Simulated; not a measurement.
With plane-wave PAW PBEsol, Sr in the fcc (Cu type) structure (Fm-3m) relaxes to a = 5.919 Å. Sr has 12 nearest neighbours from 4.19 Å (cuboctahedral).

Electronic character: metallic (no gap).

Measured, for comparison: a (Å) 6.045 [static lattice; 0 K; as given in Gábor I. Csonka, John P. Perdew, Adrienn Ruzsinszky et al., Physical Review B (2009), arXiv:0903.4037] against 5.919. The calculation is for a static lattice.

The cell was relaxed with PBEsol under the symmetry of its start. Scalar-relativistic: spin–orbit coupling is off unless named, which matters more the heavier the elements.

Potentials: the later of the program's two PAW sets.
